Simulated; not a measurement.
# Computed properties of BAs

BAs:
```
CELL_PARAMETERS angstrom
      0.00000     2.38389     2.38389
      2.38389     0.00000     2.38389
      2.38389     2.38389     0.00000
ATOMIC_POSITIONS crystal
  B  0.75000 0.75000 0.75000
  As 0.00000 0.00000 0.00000
```

Space group F-43m (No. 216), zinc blende; conventional cell a = b = c = 4.7678 Å, α = β = γ = 90.00°.

Method: PBEsol in a plane-wave PAW code. The cell and atoms are relaxed at this level. Other levels are named where they apply.

Cell and energy:

- Volume per atom: 13.55 Å³
- Density: 5.25 g/cm³
- Formation energy from the elements (no fitted shifts): -0.038 eV/atom

Electronic structure:

Band gap: 1.08 eV (indirect)
Valence-band maximum: at Γ
Conduction-band minimum: on the Γ–X line, 80 % of the way from Γ (6 equivalent valleys)
Smallest direct gap on the standard path: 3.25 eV
Electron effective mass: 0.21, 0.21, 1.1 mₑ (principal values)
Hole effective mass, band 1 of 3 at the edge: 0.23 along [100], 1.9 along [110], 0.55 along [111] (mₑ)
Hole effective mass, band 2 of 3 at the edge: 0.23 along [100], 0.23 along [110], 0.55 along [111] (mₑ)
Hole effective mass, band 3 of 3 at the edge: 0.22 along [100], 0.12 along [110], 0.10 along [111] (mₑ)
HSE06 gap on the PBEsol cell: 1.82 eV
Gap with spin–orbit coupling: 1.01 eV

Mechanics:

Bulk modulus (Birch–Murnaghan fit): 140 GPa
Pressure derivative B′: 4.1
Elastic constants (relaxed ions, GPa): C11 = 278, C12 = 71.7, C44 = 150
Mechanical stability: stable (all eigenvalues of C positive)
Hill bulk and shear moduli: 140 and 129 GPa
Young's modulus: 296 GPa
Poisson's ratio: 0.15
Debye temperature from the elastic constants: 680 K
Piezoelectric stress constants (proper, relaxed ions, C/m²): e14 = e25 = e36 = -0.16

Dielectric response:

- Electronic dielectric constant ε∞ (DFPT) = 9.87
- Static dielectric constant ε0 (ions relaxed, cell fixed) = 9.96
- Born charges (a third of the trace) = B -0.49, As +0.49 e
- Largest static χ(2) component = 34 pm/V

Phonons:

- Highest zone-centre frequency (without LO–TO term): 690 cm⁻¹
- Zone-centre stability: no imaginary mode at Γ
- Dynamical stability on the path: stable (no imaginary branch)
- Zero-point energy: 80.9 meV/atom
- Vibrational entropy at 300 K: 15.9 J/(K·mol of atoms)

Measured values beside these (the calculation is for a static lattice, so differences also hold thermal and zero-point effects unless the basis says static lattice):

| quantity | measured | PBEsol | basis and source |
|---|---|---|---|
| gap (eV) | 1.82 | 1.08 (1.01 with spin–orbit coupling); HSE06 1.82 | indirect, absorption edge; room temperature; sources disagree; as given in Joon Sang Kang, Man Li, Huan Wu et al., Applied Physics Letters (2019), arXiv:1911.11281 |
| a (Å) | 4.777 | 4.768 | room temperature; as given in M J Lucero, T M Henderson, G E Scuseria, Journal of Physics Condensed Matter (2012), arXiv:1111.4515 |
| B₀ (GPa) | 142 | 140 | temperature not stated; as given in PMC11618452 (zinc blende boron arsenide), quoting Tian et al. |
| C11 (GPa) | 285 | 278 | room temperature; as given in Joon Sang Kang, Man Li, Huan Wu et al., Applied Physics Letters (2019), arXiv:1911.11281 |
| C12 (GPa) | 79.5 | 71.7 | room temperature; as given in Joon Sang Kang, Man Li, Huan Wu et al., Applied Physics Letters (2019), arXiv:1911.11281 |
| C44 (GPa) | 149 | 150 | room temperature; sources disagree; as given in Joon Sang Kang, Man Li, Huan Wu et al., Applied Physics Letters (2019), arXiv:1911.11281 |

The cell was relaxed with PBEsol under the symmetry of its start. Signs of piezoelectric constants follow the polarity of the cell as given. The references are the lowest solids computed at this level, not always the standard phases. Scalar-relativistic: spin–orbit coupling is off unless named, which matters more the heavier the elements.

Potentials: the earlier of the program's two PAW sets. The files were generated under PBE; for other functionals the program regenerates the frozen cores, and for LDA and PBEsol the local potential too.
